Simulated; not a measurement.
**C3H3FS: single points with varied inputs**

Aim: run C3H3FS under a spread of inputs, and see what each costs and gives.

Program: an electronic-structure code, Gaussian basis. Level of theory: the settings change from run to run. These are calculated values, not measurements.

## (1) The relaxed structure

The geometry comes from an earlier relaxation with PBE0-D4 in a triple-zeta def2 set; it is a stationary point, not always the lowest conformer.

SMILES `FCC=C=S`, 8 atoms, charge 0, spin multiplicity 1.

Atoms are counted from 1 here; the program's logs count them from 0.

Bond lengths: F1–C2 1.386 Å, C2–C3 1.491 Å, C2–H6 1.094 Å, C2–H7 1.092 Å, C3–C4 1.307 Å, C3–H8 1.086 Å, C4–S5 1.548 Å. Angles: F1–C2–C3 110.8°, F1–C2–H6 106.9°, F1–C2–H7 108.0°, C3–C2–H6 110.6°, C3–C2–H7 111.0°, H6–C2–H7 109.4°, C2–C3–C4 122.3°, C2–C3–H8 119.1°, C4–C3–H8 118.6°, C3–C4–S5 179.0°.

## (2) PBE0-DH/aug-pcseg-2

The input, in.yaml:

```yaml
crystal:
  periodic: [false, false, false]
  atoms:
    - {symbol: F, position_ang: [-0.949726, 1.703291, 0.354866]}
    - {symbol: C, position_ang: [-0.094947, 0.666361, 0.696113]}
    - {symbol: C, position_ang: [-0.333097, -0.522648, -0.171901]}
    - {symbol: C, position_ang: [0.526822, -0.910328, -1.076724]}
    - {symbol: S, position_ang: [1.565441, -1.365818, -2.130725]}
    - {symbol: H, position_ang: [-0.291870, 0.422561, 1.743947]}
    - {symbol: H, position_ang: [0.930567, 1.026412, 0.593763]}
    - {symbol: H, position_ang: [-1.260990, -1.076831, -0.065239]}
basis:
  gaussian: {orbitals: aug-pcseg-2}
hamiltonian: {xc: {name: PBE0-DH}}
```

Command:

```sh
$ dft run in.yaml --threads 2 --pin off --events-out ev --progress --plain --max-ram 4352MiB
```

Standard output:

```text
Functional definition: PBE0-DH
  name "PBE0-DH"
  cite "Brémond & Adamo, J. Chem. Phys. 135, 024106 (2011) doi:10.1063/1.3604569"
  cite "Perdew, Burke & Ernzerhof, Phys. Rev. Lett. 77, 3865 (1996) doi:10.1103/PhysRevLett.77.3865"
  parameter a = 1/2
  parameter c = 1/8
  exchange = (1 - a)*pbe_x + a*exact_x
  correlation = (1 - c)*pbe_c + c*(mp2_os + mp2_ss)
1906 factors; integrals over basis functions are off by at most 1.1e-3 eV
mean field evaluation 1: about -16691.9736 eV, gradient 5.2e1 eV
mean field evaluation 2: about -16692.1438 eV, gradient 5.2e1 eV
mean field evaluation 4: about -16698.6296 eV, gradient 5.8e0 eV
mean field evaluation 8: about -16698.7318 eV, gradient 9.8e-1 eV
mean field evaluation 16: about -16698.7340 eV, gradient 1.3e-3 eV
mean field -16698.73399304 eV, -613.6671554359 hartree, gradient 5.9e-6 eV, S^2 0.000000; 0 other end points of the search recorded, 0 dependent functions left out
9 core orbitals not correlated: weight in the atoms' cores, before any rotation towards them, 1.000 or more for the frozen orbitals, at most 0.000 for the correlated occupied ones
reference -16698.73402746 eV, -613.6671567009 hartree; 14, 14 occupied and 280, 280 virtual orbitals, 1906 factors
second order -29.82363117 eV of doubles, -0.00000000 eV of singles
Total energy: -16702.46198136 eV, -613.8041564797 hartree
```

Wall time 13 s (2 threads of Intel Xeon Platinum 8488C, shared host); peak memory 1.2 GiB.

## (3) SVWN5/pcseg-2

Options: density fitting with cc-pVTZ-jkfit, relativity set to none.

Changes to in.yaml since step 2:

```diff
@@ -12,3 +12,4 @@
 basis:
-  gaussian: {orbitals: aug-pcseg-2}
-hamiltonian: {xc: {name: PBE0-DH}}
+  gaussian: {orbitals: pcseg-2, fitting: {mean_field: cc-pVTZ-jkfit}}
+hamiltonian: {xc: {name: SVWN5}, pseudopotentials: {relativity: none}}
+output: {forces: true}
```

The command is unchanged.

Standard output, cut to the lines that bear on the results:

```text
Functional definition: SVWN5
  name "SVWN5"
  cite "Dirac, Proc. Camb. Phil. Soc. 26, 376 (1930) doi:10.1017/S0305004100016108"
  cite "Slater, Phys. Rev. 81, 385 (1951) doi:10.1103/PhysRev.81.385"
  cite "Vosko, Wilk & Nusair, Can. J. Phys. 58, 1200 (1980) doi:10.1139/p80-159"
[...]
527 factors; integrals over basis functions are off by at most 9.1e-1 eV
[...]
mean field -16630.24151715 eV, -611.1501033728 hartree, gradient 3.2e-5 eV, S^2 0.000000; 0 other end points of the search recorded, 0 dependent functions left out
[...]
reference -16630.24155565 eV, -611.1501047876 hartree; 23, 23 occupied and 173, 173 virtual orbitals, 527 factors
Total energy: -16630.24155565 eV, -611.1501047876 hartree
Atom 0 at    -0.949726     1.703291     0.354866 Å, force     0.000004    -0.004983    -0.007170 eV/Å
Atom 1 at    -0.094947     0.666361     0.696113 Å, force    -0.341927    -0.213779    -0.431432 eV/Å
Atom 2 at    -0.333097    -0.522648    -0.171901 Å, force     0.326197     0.368619     0.133573 eV/Å
Atom 3 at     0.526822    -0.910328    -1.076724 Å, force     0.007942     0.021274    -0.000614 eV/Å
Atom 4 at     1.565441    -1.365818    -2.130725 Å, force     0.045574    -0.016933    -0.043974 eV/Å
Atom 5 at    -0.291870     0.422561     1.743947 Å, force    -0.062914    -0.088266     0.322491 eV/Å
Atom 6 at     0.930567     1.026412     0.593763 Å, force     0.338330     0.088660    -0.042860 eV/Å
Atom 7 at    -1.260990    -1.076831    -0.065239 Å, force    -0.313204    -0.154591     0.069987 eV/Å
Dipole moment:     0.120272    -0.250294     0.169616 e Å
```

Wall time 1.1 s (2 threads of Intel Xeon Platinum 8488C, shared host).

Largest force 0.591 eV/Å, dipole 1.56 D.

## (4) r2SCANh/6-31G

This run has charge -1, multiplicity 2.

Changes to in.yaml since step 3:

```diff
@@ -12,4 +12,5 @@
 basis:
-  gaussian: {orbitals: pcseg-2, fitting: {mean_field: cc-pVTZ-jkfit}}
-hamiltonian: {xc: {name: SVWN5}, pseudopotentials: {relativity: none}}
-output: {forces: true}
+  gaussian: {orbitals: 6-31G}
+total_charge: -1
+magnetization: {spin_polarized: true, initial_magnetization: 1}
+hamiltonian: {xc: {name: r2SCANh}}
```

The command is unchanged.

Standard output, cut to the lines that bear on the results:

```text
Functional definition: r2SCANh
  name "r2SCANh"
  cite "Bursch, Neugebauer, Ehlert & Grimme, J. Chem. Phys. 156, 134105 (2022) doi:10.1063/5.0086040"
  cite "Furness, Kaplan, Ning, Perdew & Sun, J. Phys. Chem. Lett. 11, 8208 (2020) doi:10.1021/acs.jpclett.0c02405"
  cite "Furness, Kaplan, Ning, Perdew & Sun, J. Phys. Chem. Lett. 11, 9248 (2020) doi:10.1021/acs.jpclett.0c03077"
  parent r2scan
[...]
692 factors; integrals over basis functions are off by at most 2.0e-4 eV
[...]
mean field -16703.64476450 eV, -613.8476229582 hartree, gradient 8.4e-5 eV, S^2 0.758637; 0 other end points of the search recorded, 0 dependent functions left out
reference -16703.64477143 eV, -613.8476232129 hartree; 24, 23 occupied and 31, 32 virtual orbitals, 692 factors
Total energy: -16703.64477143 eV, -613.8476232129 hartree
```

It took 2.1 s on 2 threads of Intel Xeon Platinum 8488C, shared host.

⟨S²⟩ 0.759.

## (5) PBE/def2-mTZVP

Options: charge -1, multiplicity 2.

Changes to in.yaml since step 4:

```diff
@@ -12,5 +12,5 @@
 basis:
-  gaussian: {orbitals: 6-31G}
+  gaussian: {orbitals: def2-mTZVP}
 total_charge: -1
 magnetization: {spin_polarized: true, initial_magnetization: 1}
-hamiltonian: {xc: {name: r2SCANh}}
+hamiltonian: {xc: {name: PBE}}
```

Same command.

Standard output:

```text
Functional definition: PBE
  name "PBE"
  cite "Perdew, Burke & Ernzerhof, Phys. Rev. Lett. 77, 3865 (1996) doi:10.1103/PhysRevLett.77.3865"
  parent pbe
  parameter kappa = 0.804
  parameter beta = 0.06672455060314922
  exchange = pbe_x(kappa = kappa, mu = beta*pi^2/3)
  correlation = pbe_c(beta = beta)
1053 factors; their error is unknown
mean field evaluation 1: about -16692.9071 eV, gradient 4.4e1 eV
mean field evaluation 2: about -16652.0824 eV, gradient 9.3e1 eV
mean field evaluation 4: about -16700.7792 eV, gradient 1.5e1 eV
mean field evaluation 8: about -16701.8440 eV, gradient 1.8e-1 eV
mean field evaluation 16: about -16701.8030 eV, gradient 2.5e-3 eV
mean field -16701.80303507 eV, -613.7799406502 hartree, gradient 3.0e-5 eV, S^2 0.753646; 1 other end points of the search recorded, 0 dependent functions left out
reference -16701.80306847 eV, -613.7799418775 hartree; 24, 23 occupied and 83, 84 virtual orbitals, 1053 factors
Total energy: -16701.80306847 eV, -613.7799418775 hartree
```

Run time: 1.7 s. Hardware: 2 threads of Intel Xeon Platinum 8488C, shared host.

⟨S²⟩ 0.754.

## (6) rPW86-PBE/pcseg-2

Set apart from the defaults: D3(BJ) with three-body dispersion, high accuracy.

Changes to in.yaml since step 5:

```diff
@@ -12,5 +12,5 @@
 basis:
-  gaussian: {orbitals: def2-mTZVP}
-total_charge: -1
-magnetization: {spin_polarized: true, initial_magnetization: 1}
-hamiltonian: {xc: {name: PBE}}
+  gaussian: {orbitals: pcseg-2}
+hamiltonian: {xc: {name: rPW86-PBE}, dispersion: d3bjatm}
+accuracy: high
+output: {forces: true}
```

Launched as before.

Standard output, cut to the lines that bear on the results:

```text
Functional definition: rPW86-PBE
  name "rPW86-PBE"
  cite "Murray, Lee & Langreth, J. Chem. Theory Comput. 5, 2754 (2009) doi:10.1021/ct900365q"
  cite "Perdew, Burke & Ernzerhof, Phys. Rev. Lett. 77, 3865 (1996) doi:10.1103/PhysRevLett.77.3865"
  parent pbe
[...]
3449 factors; integrals over basis functions are off by at most 3.8e-9 eV
[...]
mean field -16735.02580536 eV, -615.0008549391 hartree, gradient 1.9e-8 eV, S^2 0.000000; 0 other end points of the search recorded, 0 dependent functions left out
[...]
reference -16735.02581838 eV, -615.0008554175 hartree; 23, 23 occupied and 173, 173 virtual orbitals, 3449 factors
Total energy: -16735.18665305 eV, -615.0067659825 hartree
Atom 0 at    -0.949726     1.703291     0.354866 Å, force    -0.703290     0.901060    -0.262907 eV/Å
Atom 1 at    -0.094947     0.666361     0.696113 Å, force     0.566398    -0.572042     0.367834 eV/Å
Atom 2 at    -0.333097    -0.522648    -0.171901 Å, force    -0.243561    -0.106107     0.141346 eV/Å
Atom 3 at     0.526822    -0.910328    -1.076724 Å, force    -0.155822     0.027131     0.106023 eV/Å
Atom 4 at     1.565441    -1.365818    -2.130725 Å, force     0.530207    -0.225101    -0.535381 eV/Å
Atom 5 at    -0.291870     0.422561     1.743947 Å, force    -0.005901    -0.025326     0.123291 eV/Å
Atom 6 at     0.930567     1.026412     0.593763 Å, force     0.118110     0.025012     0.007911 eV/Å
Atom 7 at    -1.260990    -1.076831    -0.065239 Å, force    -0.106140    -0.024626     0.051881 eV/Å
Dipole moment:     0.114758    -0.243589     0.168945 e Å
```

Wall time 18 s (2 threads of Intel Xeon Platinum 8488C, shared host); peak memory 1 GiB.

Largest force 1.173 eV/Å, dipole 1.53 D.

## (7) BHLYP/pcseg-2

Set apart from the defaults: multiplicity 3, a point charge of -1.00 e beside it, D3(BJ) dispersion.

Changes to in.yaml since step 6:

```diff
@@ -12,5 +12,5 @@
 basis:
-  gaussian: {orbitals: pcseg-2}
-hamiltonian: {xc: {name: rPW86-PBE}, dispersion: d3bjatm}
-accuracy: high
+  gaussian: {orbitals: pcseg-2, point_charges: [{charge: -1.00, position_ang: [4.894, -0.832, -0.162]}]}
+magnetization: {spin_polarized: true, initial_magnetization: 2}
+hamiltonian: {xc: {name: BHLYP}, dispersion: d3bj}
 output: {forces: true}
```

The command is unchanged.

Standard output, cut to the lines that bear on the results:

```text
Functional definition: BHLYP
  name "BHLYP"
  cite "Becke, J. Chem. Phys. 98, 1372 (1993) doi:10.1063/1.464304"
  cite "Becke, Phys. Rev. A 38, 3098 (1988) doi:10.1103/PhysRevA.38.3098"
  cite "Lee, Yang & Parr, Phys. Rev. B 37, 785 (1988) doi:10.1103/PhysRevB.37.785"
[...]
1185 factors; their error is unknown
[...]
mean field -16708.29198031 eV, -614.0184049893 hartree, gradient 4.7e-5 eV, S^2 2.045718; 2 other end points of the search recorded, 0 dependent functions left out
[...]
reference -16708.29215709 eV, -614.0184114860 hartree; 24, 22 occupied and 172, 174 virtual orbitals, 1185 factors
Total energy: -16708.50963070 eV, -614.0264034935 hartree
Atom 0 at    -0.949726     1.703291     0.354866 Å, force    -0.125782    -0.058710     0.000111 eV/Å
Atom 1 at    -0.094947     0.666361     0.696113 Å, force     0.285124     0.178317     0.542186 eV/Å
Atom 2 at    -0.333097    -0.522648    -0.171901 Å, force    -0.832301     0.384402     0.670435 eV/Å
Atom 3 at     0.526822    -0.910328    -1.076724 Å, force     0.313611    -0.279194    -0.422109 eV/Å
Atom 4 at     1.565441    -1.365818    -2.130725 Å, force     0.962637    -0.320443    -0.866915 eV/Å
Atom 5 at    -0.291870     0.422561     1.743947 Å, force     0.043284     0.081602    -0.265085 eV/Å
Atom 6 at     0.930567     1.026412     0.593763 Å, force    -0.401082    -0.204165    -0.034535 eV/Å
Atom 7 at    -1.260990    -1.076831    -0.065239 Å, force    -0.158074     0.236564     0.367281 eV/Å
Dipole moment:     0.378337    -0.252434     0.228138 e Å
```

It took 6.5 s on 2 threads of Intel Xeon Platinum 8488C, shared host; peak memory 0.56 GiB.

Largest force 1.335 eV/Å, dipole 2.44 D, ⟨S²⟩ 2.046.

## (8) B3LYP5/aug-pcseg-2

This run has charge -1, multiplicity 2, a grid of angular degree 47, the search for lower states set to full.

Changes to in.yaml since step 7:

```diff
@@ -12,5 +12,6 @@
 basis:
-  gaussian: {orbitals: pcseg-2, point_charges: [{charge: -1.00, position_ang: [4.894, -0.832, -0.162]}]}
-magnetization: {spin_polarized: true, initial_magnetization: 2}
-hamiltonian: {xc: {name: BHLYP}, dispersion: d3bj}
-output: {forces: true}
+  gaussian: {orbitals: aug-pcseg-2, final_grid: {core_spheres: 20, valence_spheres: 16, degree: 47}}
+total_charge: -1
+magnetization: {spin_polarized: true, initial_magnetization: 1}
+hamiltonian: {xc: {name: B3LYP5}}
+scf: {lower_state_search: full}
```

Same command.

Standard output, cut to the lines that bear on the results:

```text
Functional definition: B3LYP5
  name "B3LYP5"
  cite "Stephens, Devlin, Chabalowski & Frisch, J. Phys. Chem. 98, 11623 (1994) doi:10.1021/j100096a001"
  cite "Becke, Phys. Rev. A 38, 3098 (1988) doi:10.1103/PhysRevA.38.3098"
  cite "Lee, Yang & Parr, Phys. Rev. B 37, 785 (1988) doi:10.1103/PhysRevB.37.785"
  cite "Vosko, Wilk & Nusair, Can. J. Phys. 58, 1200 (1980) doi:10.1139/p80-159"
[...]
1317 factors; their error is unknown
[...]
mean field -16710.00625416 eV, -614.0814033914 hartree, gradient 1.0e-5 eV, S^2 0.755963; 16 other end points of the search recorded, 0 dependent functions left out
reference -16710.00649773 eV, -614.0814123425 hartree; 24, 23 occupied and 279, 280 virtual orbitals, 1317 factors
Total energy: -16710.00649773 eV, -614.0814123425 hartree
```

Run time: 1.8 min. Hardware: 2 threads of Intel Xeon Platinum 8488C, shared host; peak memory 1.8 GiB.

⟨S²⟩ 0.756.

## (9) r2SCAN/6-31++G**

This run has D3(BJ) with three-body dispersion, relativity set to scalar.

Changes to in.yaml since step 8:

```diff
@@ -12,6 +12,3 @@
 basis:
-  gaussian: {orbitals: aug-pcseg-2, final_grid: {core_spheres: 20, valence_spheres: 16, degree: 47}}
-total_charge: -1
-magnetization: {spin_polarized: true, initial_magnetization: 1}
-hamiltonian: {xc: {name: B3LYP5}}
-scf: {lower_state_search: full}
+  gaussian: {orbitals: "6-31++G**"}
+hamiltonian: {xc: {name: r2SCAN}, dispersion: d3bjatm, pseudopotentials: {relativity: scalar}}
```

Launched as before.

Standard output:

```text
Functional definition: r2SCAN
  name "r2SCAN"
  cite "Furness, Kaplan, Ning, Perdew & Sun, J. Phys. Chem. Lett. 11, 8208 (2020) doi:10.1021/acs.jpclett.0c02405"
  cite "Furness, Kaplan, Ning, Perdew & Sun, J. Phys. Chem. Lett. 11, 9248 (2020) doi:10.1021/acs.jpclett.0c03077"
  parent r2scan
  parameter k0 = 0.174
  parameter k1 = 0.065
  parameter a1 = 4.9479
  exchange = r2scan_x(k0 = k0, k1 = k1, a1 = a1)
  correlation = r2scan_c
1153 factors; their error is unknown
mean field evaluation 1: about -16716.4287 eV, gradient 8.7e1 eV
mean field evaluation 2: about -16590.9927 eV, gradient 2.0e2 eV
mean field evaluation 4: about -16736.0589 eV, gradient 9.0e0 eV
mean field evaluation 8: about -16736.2514 eV, gradient 8.8e-2 eV
mean field evaluation 16: about -16736.1863 eV, gradient 9.3e-5 eV
mean field -16736.18627492 eV, -615.0435014089 hartree, gradient 1.9e-5 eV, S^2 0.000000; 0 other end points of the search recorded, 0 dependent functions left out
reference -16736.18630095 eV, -615.0435023653 hartree; 23, 23 occupied and 94, 94 virtual orbitals, 1153 factors
Total energy: -16736.23064917 eV, -615.0451321326 hartree
Relativity: scalar
```

It took 1.9 s on 2 threads of Intel Xeon Platinum 8488C, shared host.

## (10) r2SCAN/aug-cc-pVTZ

This run has a point charge of -1.00 e beside it, D3(BJ) dispersion.

Changes to in.yaml since step 9:

```diff
@@ -12,3 +12,4 @@
 basis:
-  gaussian: {orbitals: "6-31++G**"}
-hamiltonian: {xc: {name: r2SCAN}, dispersion: d3bjatm, pseudopotentials: {relativity: scalar}}
+  gaussian: {orbitals: aug-cc-pVTZ, point_charges: [{charge: -1.00, position_ang: [6.344, -0.857, 0.726]}]}
+hamiltonian: {xc: {name: r2SCAN}, dispersion: d3bj}
+output: {forces: true}
```

Same command.

Standard output, cut to the lines that bear on the results:

```text
Warning: the engine holds no damping parameters fitted to this dispersion correction and functional, so the run takes those fitted to r2scan beside the three-body term, which d3bj leaves out (hamiltonian.dispersion, under Limitations)
Functional definition: r2SCAN
  name "r2SCAN"
  cite "Furness, Kaplan, Ning, Perdew & Sun, J. Phys. Chem. Lett. 11, 8208 (2020) doi:10.1021/acs.jpclett.0c02405"
  cite "Furness, Kaplan, Ning, Perdew & Sun, J. Phys. Chem. Lett. 11, 9248 (2020) doi:10.1021/acs.jpclett.0c03077"
  parent r2scan
[...]
1326 factors; their error is unknown
[...]
mean field -16709.68499273 eV, -614.0695972517 hartree, gradient 2.1e-5 eV, S^2 0.000000; 0 other end points of the search recorded, 0 dependent functions left out
[...]
reference -16709.68501422 eV, -614.0695980412 hartree; 23, 23 occupied and 280, 280 virtual orbitals, 1326 factors
Total energy: -16709.72946155 eV, -614.0712314506 hartree
Atom 0 at    -0.949726     1.703291     0.354866 Å, force    -0.445325     0.506665    -0.144640 eV/Å
Atom 1 at    -0.094947     0.666361     0.696113 Å, force     0.507893    -0.473826     0.200715 eV/Å
Atom 2 at    -0.333097    -0.522648    -0.171901 Å, force    -0.192833     0.042576     0.145287 eV/Å
Atom 3 at     0.526822    -0.910328    -1.076724 Å, force    -0.000947    -0.031579    -0.107757 eV/Å
Atom 4 at     1.565441    -1.365818    -2.130725 Å, force     0.188578    -0.074621    -0.123611 eV/Å
Atom 5 at    -0.291870     0.422561     1.743947 Å, force    -0.011093     0.030778     0.001349 eV/Å
Atom 6 at     0.930567     1.026412     0.593763 Å, force    -0.021389    -0.026319     0.015314 eV/Å
Atom 7 at    -1.260990    -1.076831    -0.065239 Å, force     0.007427     0.017442     0.019231 eV/Å
Dipole moment:     0.300566    -0.272230     0.176748 e Å
```

Run time: 7 s. Hardware: 2 threads of Intel Xeon Platinum 8488C, shared host; peak memory 0.48 GiB.

Largest force 0.723 eV/Å, dipole 2.12 D.

## (11) The runs in one table

| level | charge | multiplicity | geometry | functions | energy (eV) | time |
| --- | --- | --- | --- | --- | --- | --- |
| PBE0-DH/aug-pcseg-2 | 0 | 1 | relaxed | 303 | -16702.462 | 13 s |
| SVWN5/pcseg-2 | 0 | 1 | relaxed | 196 | -16630.242 | 1.1 s |
| r2SCANh/6-31G | -1 | 2 | relaxed | 55 | -16703.645 | 2.1 s |
| PBE/def2-mTZVP | -1 | 2 | relaxed | 107 | -16701.803 | 1.7 s |
| rPW86-PBE/pcseg-2 | 0 | 1 | relaxed | 196 | -16735.187 | 18 s |
| BHLYP/pcseg-2 | 0 | 3 | relaxed, point charge | 196 | -16708.510 | 6.5 s |
| B3LYP5/aug-pcseg-2 | -1 | 2 | relaxed | 303 | -16710.006 | 1.8 min |
| r2SCAN/6-31++G** | 0 | 1 | relaxed | 117 | -16736.231 | 1.9 s |
| r2SCAN/aug-cc-pVTZ | 0 | 1 | relaxed, point charge | 303 | -16709.729 | 7 s |

## (12) Results

| quantity | value |
| --- | --- |
| runs | 9 |
| quickest | SVWN5/pcseg-2, 1.1 s |
| slowest | B3LYP5/aug-pcseg-2, 1.8 min |
| spread of total energies, same state and geometry | 106.0 eV |
| dipole, same state and geometry | 1.53 to 1.56 D |

What this shows: Run time spans a factor of 103, from SVWN5/pcseg-2 to B3LYP5/aug-pcseg-2. The jobs differ in tasks and options as well as level. The totals spread over 106 eV; they can't be compared across methods or bases. Some of these runs are scalar-relativistic and others not, which shifts the totals of all-electron atoms past neon by eV; core potentials, where a basis has them, take the core out of the total altogether. At the PBE0-D4/def2-TZVP geometry and in the same state, runs without warnings or point charges leave forces up to 1.17 eV/Å (rPW86-PBE/pcseg-2).
